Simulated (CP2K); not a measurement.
**C2H3N (SMILES CC#N) at PBE/def2-TZVP**

Aim: the energy change on altering one bond length of C2H3N at PBE/def2-TZVP, from 2 runs. 

Program for the calculation: CP2K 2026.2.

3 further runs of the same task are left out: 3 that didn't finish.

**Experimental background.**

From NIST CCCBDB, for the gas: dipole moment 3.92 D.

The runs below are set against these values where they give the same quantity.

### Step 1. The structure to begin with

C2H3N: 6 atoms, total charge 0, spin state singlet. As SMILES, `CC#N`. The coordinates come from a PBE0-D4/def2-TZVP relaxation.

Bond lengths: C1–C2 1.449 Å, C2–N3 1.149 Å, C1–H4 1.091 Å, C1–H5 1.091 Å, C1–H6 1.091 Å. Angles: C1–C2–N3 180.0°, C2–C1–H4 110.1°, C2–C1–H5 110.1°, C2–C1–H6 110.1°, H4–C1–H5 108.8°, H4–C1–H6 108.8°, H5–C1–H6 108.8°.

### Step 2. The energy at PBE/def2-TZVP

Input file gas.inp:

```
&FORCE_EVAL
   METHOD Quickstep
   &DFT
      BASIS_SET_FILE_NAME ./def2_tzvp.basis
      POTENTIAL_FILE_NAME POTENTIAL
      CHARGE 0
      MULTIPLICITY 1
      &QS
         METHOD GAPW
         EPS_DEFAULT 1.0E-10
      &END QS
      &MGRID
         CUTOFF 280
         REL_CUTOFF 50
         NGRIDS 4
      &END MGRID
      &POISSON
         PERIODIC NONE
         POISSON_SOLVER MULTIPOLE
      &END POISSON
      &SCF
         SCF_GUESS ATOMIC
         EPS_SCF 1.0E-07
         MAX_SCF 80
         ADDED_MOS 3
         &DIAGONALIZATION
            ALGORITHM STANDARD
         &END DIAGONALIZATION
         &MIXING
            METHOD DIRECT_P_MIXING
            ALPHA 0.4
         &END MIXING
      &END SCF
      &XC
         &XC_FUNCTIONAL
            &GGA_X_PBE
            &END GGA_X_PBE
            &GGA_C_PBE
            &END GGA_C_PBE
         &END XC_FUNCTIONAL
      &END XC
      &PRINT
         &MOMENTS
            PERIODIC F
            REFERENCE COM
            MAX_MOMENT 1
         &END MOMENTS
         &MO ON
            ENERGIES T
            OCCUPATION_NUMBERS T
            NDIGITS 6
            &EACH
               QS_SCF 0
            &END EACH
            ADD_LAST NUMERIC
         &END MO
         &LOWDIN ON
         &END LOWDIN
         &HIRSHFELD OFF
         &END HIRSHFELD
      &END PRINT
   &END DFT
   &SUBSYS
      &CELL
         ABC [angstrom] 9.5 9.7 9.1
         PERIODIC NONE
      &END CELL
      &COORD
         UNIT bohr
         C     -0.5308997     0.6336252    -0.4049116
         C      1.0486468    -1.2513955     0.7998833
         N      2.3009494    -2.7460744     1.7549698
         H      0.2194350     1.1012568    -2.2673501
         H     -2.4510126    -0.0849432    -0.6221356
         H     -0.5871190     2.3475123     0.7395443
      &END COORD
      &TOPOLOGY
         &CENTER_COORDINATES
         &END CENTER_COORDINATES
      &END TOPOLOGY
      &KIND C
         BASIS_SET def2-TZVP
         POTENTIAL ALL
         LEBEDEV_GRID 194
         RADIAL_GRID 100
      &END KIND
      &KIND N
         BASIS_SET def2-TZVP
         POTENTIAL ALL
         LEBEDEV_GRID 194
         RADIAL_GRID 100
      &END KIND
      &KIND H
         BASIS_SET def2-TZVP
         POTENTIAL ALL
         LEBEDEV_GRID 194
         RADIAL_GRID 100
      &END KIND
   &END SUBSYS
&END FORCE_EVAL

&GLOBAL
   PROJECT gas
   RUN_TYPE ENERGY
   PRINT_LEVEL MEDIUM
&END GLOBAL
```

Command:

```bash
$ OMP_NUM_THREADS=1 cp2k.psmp -i gas.inp > gas.out 2>&1
```

What it wrote:

```text
CP2K| version string:                                       CP2K version 2026.2
[...]
 GLOBAL| Method name                                                        CP2K
[...]
 GLOBAL| Run type                                                         ENERGY
[...]
 DFT| Spin restricted Kohn-Sham (RKS) calculation                            RKS
 DFT| Multiplicity                                                             1
[...]
 DFT| Charge                                                                   0
[...]
 FUNCTIONAL| GGA_X_PBE:
[...]
 FUNCTIONAL| GGA_C_PBE:
[...]
 QS| Method:                                                                GAPW
[...]
 QS| Density cutoff [a.u.]:                                                140.0
[...]
 QS| Relative density cutoff [a.u.]:                                        25.0
[...]
                             - Atoms:                                          6
[...]
                             - Spherical basis functions:                    111
[...]
 Number of electrons:                                                         22
[...]
     1 P_Mix/Diag. 0.40E+00    0.9     0.26771274      -132.9580780538 -1.33E+02
[...]
    14 DIIS/Diag.  0.19E-06    0.9     0.00000009      -132.6349790174 -3.98E-12
  *** SCF run converged in    14 steps ***
[...]
  Overlap energy of the core charge distribution:               0.00003488195829
  Self energy of the core charge distribution:               -110.25649185789518
  Core Hamiltonian energy:                                    -20.54668042094301
  Hartree energy:                                              41.63484890657237
  Exchange-correlation energy:                                 -7.24356114985710
[...]
                     Mulliken Population Analysis
 #  Atom  Element  Kind  Atomic population                           Net charge
       1     C        1          6.247274                             -0.247274
       2     C        1          6.291973                             -0.291973
       3     N        2          6.942351                              0.057649
       4     H        3          0.839893                              0.160107
       5     H        3          0.839112                              0.160888
       6     H        3          0.839397                              0.160603
 # Total charge                             22.000000                 -0.000000
[...]
  Dipole moment [Debye]
    X= -0.2284354E+01 Y=  0.2724974E+01 Z= -0.1745817E+01  Total=      3.9612669
 ENERGY| Total FORCE_EVAL ( QS ) energy [hartree]           -132.634979017396887
[...]
```

Run time: 14 s. Hardware: 1 thread of Arm Neoverse V1, shared host; peak memory 0.49 GiB.

### Step 3. The distorted shape at the same level

Input file molecule.inp:

```
&GLOBAL
   PROJECT_NAME molecule
   RUN_TYPE ENERGY
   PRINT_LEVEL MEDIUM
&END
&FORCE_EVAL
   METHOD Quickstep
   &DFT
      BASIS_SET_FILE_NAME ./def2_tzvp.basis
      POTENTIAL_FILE_NAME POTENTIAL
      &QS
         METHOD GAPW
         EPS_DEFAULT 1.0E-10
      &END
      &MGRID
         CUTOFF 280
         REL_CUTOFF 50
         NGRIDS 4
      &END
      &POISSON
         PERIODIC NONE
         POISSON_SOLVER MULTIPOLE
      &END
      &SCF
         SCF_GUESS ATOMIC
         EPS_SCF 1.0E-06
         MAX_SCF 50
         &OT
            MINIMIZER DIIS
            PRECONDITIONER FULL_ALL
         &END
         &OUTER_SCF
            EPS_SCF 1.0E-06
            MAX_SCF 5
         &END
      &END
      &XC
         &XC_FUNCTIONAL
            &GGA_X_PBE
            &END
            &GGA_C_PBE
            &END
         &END
      &END
      &PRINT
         &MOMENTS
            PERIODIC F
            REFERENCE COM
            MAX_MOMENT 1
         &END
         &MO_CUBES
            NLUMO 5
            NHOMO -1
            WRITE_CUBE F
         &END
         &LOWDIN ON
         &END
         &HIRSHFELD OFF
         &END
      &END
   &END
   &SUBSYS
      &CELL
         ABC 9.9 10.2 9.4
         PERIODIC NONE
      &END
      &COORD
         C     -0.698877     0.834063    -0.533050
         C      0.554920    -0.662210     0.423280
         N      1.217610    -1.453160     0.928690
         H     -0.301817     1.081523    -1.518610
         H     -1.714957     0.453813    -0.648000
         H     -0.728627     1.741013     0.072570
      &END
      &TOPOLOGY
         &CENTER_COORDINATES
         &END
      &END
      &KIND C
         BASIS_SET def2-TZVP
         POTENTIAL ALL
         LEBEDEV_GRID 194
         RADIAL_GRID 100
      &END
      &KIND N
         BASIS_SET def2-TZVP
         POTENTIAL ALL
         LEBEDEV_GRID 194
         RADIAL_GRID 100
      &END
      &KIND H
         BASIS_SET def2-TZVP
         POTENTIAL ALL
         LEBEDEV_GRID 194
         RADIAL_GRID 100
      &END
   &END
&END
```

Command:

```bash
$ OMP_NUM_THREADS=1 cp2k.psmp molecule.inp > molecule.out
```

What it wrote, shortened:

```text
CP2K| version string:                                       CP2K version 2026.2
[...]
 GLOBAL| Method name                                                        CP2K
[...]
 GLOBAL| Run type                                                         ENERGY
[...]
 DFT| Spin restricted Kohn-Sham (RKS) calculation                            RKS
 DFT| Multiplicity                                                             1
[...]
 DFT| Charge                                                                   0
[...]
 FUNCTIONAL| GGA_X_PBE:
[...]
 FUNCTIONAL| GGA_C_PBE:
[...]
 QS| Method:                                                                GAPW
[...]
 QS| Density cutoff [a.u.]:                                                140.0
[...]
 QS| Relative density cutoff [a.u.]:                                        25.0
[...]
                             - Atoms:                                          6
[...]
                             - Spherical basis functions:                    111
[...]
 Number of electrons:                                                         22
[...]
     1 OT DIIS     0.15E+00    1.0     0.28429761      -122.5725844879 -1.23E+02
[...]
    32 OT DIIS     0.15E+00    1.0     0.00000074      -132.5313400810 -6.95E-10
  *** SCF run converged in    32 steps ***
[...]
  Overlap energy of the core charge distribution:               0.00003450923819
  Self energy of the core charge distribution:               -110.25649185789518
  Core Hamiltonian energy:                                    -20.98166398068227
  Hartree energy:                                              42.09461503799394
  Exchange-correlation energy:                                 -7.07453575334025
[...]
                     Mulliken Population Analysis
 #  Atom  Element  Kind  Atomic population                           Net charge
       1     C        1          6.322538                             -0.322538
       2     C        1          6.229662                             -0.229662
       3     N        2          6.962194                              0.037806
       4     H        3          0.828889                              0.171111
       5     H        3          0.828238                              0.171762
[...]
  Dipole moment [Debye]
    X= -0.2829571E+01 Y=  0.3375030E+01 Z= -0.2162539E+01  Total=      4.9065129
[...]
 HOMO - LUMO gap [eV] :    4.457272
 ENERGY| Total FORCE_EVAL ( QS ) energy [hartree]           -132.531340081011962
[...]
```

Wall time 34 s (1 thread of Arm Neoverse V1, shared host); peak memory 0.53 GiB.

### Step 4. What came out

At PBE/def2-TZVP:

```
                                                         quantity          value
                                        first shape: total energy  -132.63498 Eh
                                       first shape: dipole moment         3.96 D
                                         first shape: HOMO energy       -8.10 eV
                                         first shape: LUMO energy       -0.18 eV
                                       first shape: HOMO–LUMO gap        7.92 eV
                                    distorted shape: total energy  -132.53134 Eh
                                   distorted shape: dipole moment         4.91 D
                                     distorted shape: HOMO energy       -8.30 eV
                                     distorted shape: LUMO energy       -3.84 eV
                                   distorted shape: HOMO–LUMO gap        4.46 eV
energy change with the C1–C2 bond stretched from 1.449 to 2.174 Å       2.820 eV
```

With the C1–C2 bond stretched from 1.449 to 2.174 Å the energy rises by 2.82 eV (65 kcal/mol). The first shape isn't relaxed at this level, so the change isn't measured from a minimum. Experiment gives 3.92 D for the dipole moment (NIST CCCBDB), so the computed value is 0.04 D (1.1 %) too high.
